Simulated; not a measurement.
# HSF (singlet): correlated methods under varied settings at a displaced geometry (v1), part 2 of 2

Gaussian basis; the settings change from run to run. The steps go on from the part before.

## 7. NEVPT2(4,4)/6-31G*

Contents of in.yaml:

```yaml
crystal:
  periodic: [false, false, false]
  atoms:
    - {symbol: F, position_ang: [-0.000399, 0.052185, 1.036489]}
    - {symbol: S, position_ang: [-0.001232, -0.072222, -0.587046]}
    - {symbol: H, position_ang: [0.046732, 1.313926, -0.861162]}
basis:
  gaussian: {orbitals: "6-31G*"}
hamiltonian: {pseudopotentials: {relativity: none}}
correlation: {method: sc_nevpt2, electrons: outside_noble_gas, active_space: {window: {electrons: 4, orbitals: 4}}}
output: {forces: true}
```

Launch:

```sh
$ dft run in.yaml --threads 1 --pin off --events-out ev --progress --plain --max-ram 2393MiB
```

Standard output:

```text
Functional definition: HF
  name "HF"
  cite "Fock, Z. Phys. 61, 126 (1930) doi:10.1007/BF01340294"
  parent pbe
  exchange = exact_x
  correlation = 0
327 factors; integrals over basis functions are off by at most 9.4e-4 eV
mean field evaluation 1: about -13536.0810 eV, gradient 2.0e1 eV
mean field evaluation 2: about -13536.0927 eV, gradient 2.0e1 eV
mean field evaluation 4: about -13536.9820 eV, gradient 1.9e0 eV
mean field evaluation 8: about -13536.9922 eV, gradient 4.7e-5 eV
mean field -13536.99222559 eV, -497.4752885874 hartree, gradient 2.4e-6 eV, S^2 0.000000; 0 other end points of the search recorded, 0 dependent functions left out
reference -13536.99222559 eV, -497.4752885874 hartree; 13, 13 occupied and 23, 23 virtual orbitals, 327 factors
state -13538.52143284 eV, -497.5314859175 hartree
state -13538.52143284 eV, -497.5314859175 hartree; corrected -13544.63272105 eV, -497.7560716168 hartree
state -13538.22204257 eV, -497.5204835279 hartree
state -13538.22204257 eV, -497.5204835279 hartree; corrected -13544.98271345 eV, -497.7689336002 hartree
state -13538.22204257 eV, -497.5204835279 hartree; corrected -13544.98271345 eV, -497.7689336002 hartree
the calculation of the forces begins
WARN: the results are in doubt because another end's mean lies 0.299 eV lower, and its corrected mean 0.350 eV higher
Total energy: -13544.98271345 eV, -497.7689336002 hartree
Atom 0 at    -0.000399     0.052185     1.036489 Å, force     0.001853     0.112066     0.938987 eV/Å
Atom 1 at    -0.001232    -0.072222    -0.587046 Å, force     0.035318     0.959310    -1.197839 eV/Å
Atom 2 at     0.046732     1.313926    -0.861162 Å, force    -0.037171    -1.071376     0.258852 eV/Å
Dipole moment:     0.007080     0.188968    -0.294156 e Å
In doubt: another end's mean lies 0.299 eV lower, and its corrected mean 0.350 eV higher
```

Wall time 1.8 s (1 thread of Arm Neoverse V1, shared host).

From the report: 36 determinants; active occupations 1.97, 1.97, 0.03, 0.03. The program marks this result as in doubt; its last lines say why.

## 8. HF/cc-pVDZ

Contents of in.yaml:

```yaml
crystal:
  periodic: [false, false, false]
  atoms:
    - {symbol: F, position_ang: [-0.000399, 0.052185, 1.036489]}
    - {symbol: S, position_ang: [-0.001232, -0.072222, -0.587046]}
    - {symbol: H, position_ang: [0.046732, 1.313926, -0.861162]}
basis:
  gaussian: {orbitals: cc-pVDZ}
magnetization: {spin_polarized: true, initial_magnetization: 0}
hamiltonian: {xc: hf}
scf: {lower_state_search: off}
output: {forces: true, orbitals: {seedname: orbitals}}
```

Same command.

Standard output:

```text
Functional definition: HF
  name "HF"
  cite "Fock, Z. Phys. 61, 126 (1930) doi:10.1007/BF01340294"
  parent pbe
  exchange = exact_x
  correlation = 0
these checks for a lower state are left out or cut short: stability, starts, cluster_reference, orbital_swaps, neighbouring_geometries, increment
366 factors; integrals over basis functions are off by at most 1.3e-3 eV
mean field evaluation 1: about -13536.8881 eV, gradient 1.4e1 eV
mean field evaluation 2: about -13536.9213 eV, gradient 1.4e1 eV
mean field evaluation 4: about -13537.7372 eV, gradient 1.4e0 eV
mean field evaluation 8: about -13537.7492 eV, gradient 2.0e-3 eV
mean field -13537.74922958 eV, -497.5031079712 hartree, gradient 1.8e-6 eV, S^2 0.000000; 0 other end points of the search recorded, 0 dependent functions left out
the calculation of the forces begins
reference -13537.74922958 eV, -497.5031079712 hartree; 13, 13 occupied and 24, 24 virtual orbitals, 366 factors
Total energy: -13537.74922958 eV, -497.5031079712 hartree
Atom 0 at    -0.000399     0.052185     1.036489 Å, force     0.002359     0.077706     0.141079 eV/Å
Atom 1 at    -0.001232    -0.072222    -0.587046 Å, force     0.058478     1.675704    -0.566172 eV/Å
Atom 2 at     0.046732     1.313926    -0.861162 Å, force    -0.060837    -1.753410     0.425093 eV/Å
Dipole moment:     0.007420     0.192967    -0.390800 e Å
Checks for a lower state left out: stability, starts, cluster_reference, orbital_swaps, neighbouring_geometries, increment
```

Run time: 0.24 s. Hardware: 1 thread of Arm Neoverse V1, shared host.

From the report: ⟨S²⟩ of the determinant 0.000 (pure singlet: 0.00).

## 9. HF/def2-SVPD

Changes to in.yaml since step 8:

```diff
@@ -7,6 +7,5 @@
 basis:
-  gaussian: {orbitals: cc-pVDZ}
+  gaussian: {orbitals: def2-SVPD}
 magnetization: {spin_polarized: true, initial_magnetization: 0}
 hamiltonian: {xc: hf}
-scf: {lower_state_search: off}
 output: {forces: true, orbitals: {seedname: orbitals}}
```

Same command.

Standard output:

```text
Functional definition: HF
  name "HF"
  cite "Fock, Z. Phys. 61, 126 (1930) doi:10.1007/BF01340294"
  parent pbe
  exchange = exact_x
  correlation = 0
547 factors; integrals over basis functions are off by at most 9.4e-4 eV
mean field evaluation 1: about -13531.4284 eV, gradient 1.5e1 eV
mean field evaluation 2: about -13531.4529 eV, gradient 1.5e1 eV
mean field evaluation 4: about -13532.3818 eV, gradient 1.6e0 eV
mean field evaluation 8: about -13532.3968 eV, gradient 6.3e-2 eV
mean field -13532.39688671 eV, -497.3064129987 hartree, gradient 1.4e-5 eV, S^2 0.000000; 0 other end points of the search recorded, 0 dependent functions left out
the calculation of the forces begins
reference -13532.39688671 eV, -497.3064129987 hartree; 13, 13 occupied and 45, 45 virtual orbitals, 547 factors
Total energy: -13532.39688671 eV, -497.3064129987 hartree
Atom 0 at    -0.000399     0.052185     1.036489 Å, force     0.002707     0.060845    -0.297613 eV/Å
Atom 1 at    -0.001232    -0.072222    -0.587046 Å, force     0.062289     1.811563    -0.170638 eV/Å
Atom 2 at     0.046732     1.313926    -0.861162 Å, force    -0.064996    -1.872408     0.468251 eV/Å
Dipole moment:     0.007116     0.187952    -0.327752 e Å
```

Wall time 0.45 s (1 thread of Arm Neoverse V1, shared host).

From the report: ⟨S²⟩ of the determinant 0.000 (pure singlet: 0.00).

## 10. BCCD(T)/6-31++G**

Changes to in.yaml since step 9:

```diff
@@ -7,5 +7,5 @@
 basis:
-  gaussian: {orbitals: def2-SVPD}
+  gaussian: {orbitals: "6-31++G**"}
 magnetization: {spin_polarized: true, initial_magnetization: 0}
-hamiltonian: {xc: hf}
-output: {forces: true, orbitals: {seedname: orbitals}}
+hamiltonian: {xc: {name: PBE0}}
+correlation: {method: bccd_t, electrons: outside_noble_gas}
```

Launched as before.

Standard output:

```text
Functional definition: PBE0
  name "PBE0"
  cite "Adamo & Barone, J. Chem. Phys. 110, 6158 (1999) doi:10.1063/1.478522"
  cite "Perdew, Burke & Ernzerhof, Phys. Rev. Lett. 77, 3865 (1996) doi:10.1103/PhysRevLett.77.3865"
  parent pbe
  parameter a = 0.25
  parameter kappa = 0.804
  parameter beta = 0.06672455060314922
  exchange = (1 - a)*pbe_x(kappa = kappa, mu = beta*pi^2/3) + a*exact_x
  correlation = pbe_c(beta = beta)
405 factors; integrals over basis functions are off by at most 8.9e-4 eV
mean field evaluation 1: about -13559.7501 eV, gradient 1.6e1 eV
mean field evaluation 2: about -13559.8140 eV, gradient 1.6e1 eV
mean field evaluation 4: about -13560.5621 eV, gradient 1.7e0 eV
mean field evaluation 8: about -13560.5763 eV, gradient 4.2e-2 eV
mean field evaluation 16: about -13560.5763 eV, gradient 1.4e-5 eV
mean field -13560.57626104 eV, -498.3419859044 hartree, gradient 1.1e-6 eV, S^2 0.000000; 0 other end points of the search recorded, 0 dependent functions left out
6 core orbitals not correlated: weight in the atoms' cores, before any rotation towards them, 1.000 or more for the frozen orbitals, at most 0.000 for the correlated occupied ones
reference -13537.05374544 eV, -497.4775494005 hartree; 7, 7 occupied and 35, 35 virtual orbitals, 405 factors
second order -8.74393599 eV of doubles, -0.22628166 eV of singles
cycle   1  -8.77644986 eV  change    1.8e-1 eV  update   9.2e-2
cycle   2  -9.05103781 eV  change   -2.7e-1 eV  update   4.2e-2
cycle   3  -9.13792931 eV  change   -8.7e-2 eV  update   1.2e-2
cycle   4  -9.14357246 eV  change   -5.6e-3 eV  update   2.9e-3
cycle   5  -9.14319735 eV  change    3.8e-4 eV  update   8.9e-4
cycle   6  -9.14309158 eV  change    1.1e-4 eV  update   3.0e-4
cycle   7  -9.14302867 eV  change    6.3e-5 eV  update   1.1e-4
cycle   8  -9.14304127 eV  change   -1.3e-5 eV  update   4.0e-5
cycle   9  -9.14305520 eV  change   -1.4e-5 eV  update   1.4e-5
perturbative correction -0.24835500 eV, -0.0091268780 hartree
Total energy: -13546.44515564 eV, -497.8226773596 hartree
```

Wall time 2.6 s (1 thread of Arm Neoverse V1, shared host).

From the report: ⟨S²⟩ of the determinant 0.000 (pure singlet: 0.00); correlation -9.3914 eV; largest double amplitude 0.05.

## 11. All runs side by side

Where basis and cores are those of an earlier RCCSDT(Q)/cc-pVDZ run (-13547.2696 eV), and the state is the same kind, the miss against it is given. † marks a result that the program doubts.

```
                                           level         correlated  functions  energy (eV)  from RCCSDT(Q) (meV)    time
CASCI(4,3)/6-31G* (excited root 3 of an average)                            36  -13526.0150                        0.21 s
                          CCSD(T) on RHF/cc-pVDZ  outside noble gas         37  -13547.2332                  36.4  0.69 s
                                      HF/cc-pVDZ                            37  -13537.7492                9520.4  0.18 s
                               CCSD on UHF/6-31G                all         24  -13540.4832                           1 s
                          CCSD(T) on UHF/cc-pVDZ  outside noble gas         37  -13547.2334                  36.2   1.6 s
                            NEVPT2(4,4)/6-31G* †  outside noble gas         36  -13544.9827                         1.8 s
                                      HF/cc-pVDZ                            37  -13537.7492                9520.4  0.24 s
                                    HF/def2-SVPD                            58  -13532.3969                        0.45 s
            BCCD(T)/6-31++G** (on PBE0 orbitals)  outside noble gas         48  -13546.4452                         2.6 s
```

## 12. Results

What follows sums up all 2 parts.

| quantity | value |
| --- | --- |
| runs | 9 |
| quickest | HF/cc-pVDZ, 0.18 s |
| slowest | BCCD(T)/6-31++G** (on PBE0 orbitals), 2.6 s |

What this shows: Total energies in different bases, with other cores or another treatment of relativity can't be set against each other. BCCD(T)/6-31++G** (on PBE0 orbitals) took 14 times as long as HF/cc-pVDZ; the jobs differ in more than the method. Among the correlated runs with a miss given, it spans +36 to +36 meV. Hartree-Fock, CASSCF and CASCI lack dynamic correlation by design.
